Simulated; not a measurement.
hcp Os, treated with LDA (plane waves, PAW).

Numerical settings: plane-wave cutoff 520 eV, 30×30×16 k mesh (along the axes of the cell as run), Fermi–Dirac smearing of 0.072 eV, no spin polarisation, scalar-relativistic PAW data made under PBE.

Computed at the level's own relaxed cell.

```
CELL_PARAMETERS angstrom
      2.71622     0.00000     0.00000
     -1.35811     2.35232     0.00000
      0.00000     0.00000     4.28788
ATOMIC_POSITIONS crystal
  Os 0.66667 0.33333 0.75000
  Os 0.33333 0.66667 0.25000
```

Q: Give the elastic tensor (Voigt notation, GPa, ions relaxed, in the Cartesian axes of the cell as printed).

A: 
```
  816.2   252.3   246.5     0.0     0.0     0.0
  252.3   816.2   246.5     0.0     0.0     0.0
  246.5   246.5   917.2     0.0     0.0     0.0
    0.0     0.0     0.0   284.5     0.0     0.0
    0.0     0.0     0.0     0.0   284.5     0.0
    0.0     0.0     0.0     0.0     0.0   281.9
```

Measured, for comparison: elastic constant C11 763 GPa, elastic constant C12 228 GPa, elastic constant C44 269 GPa, elastic constant C33 843 GPa (0 K, extrapolated to 0 K (read from the set's bulk modulus against, 405 at 300 K); as tabulated in Liu et al. (2023), arXiv:2002.00005). Computed less measured: elastic constant C11 +7 %, elastic constant C12 +11 %, elastic constant C44 +6 %, elastic constant C33 +9 %.

Spin–orbit coupling is not included.

The computed numbers hold no vibrational or temperature effects.
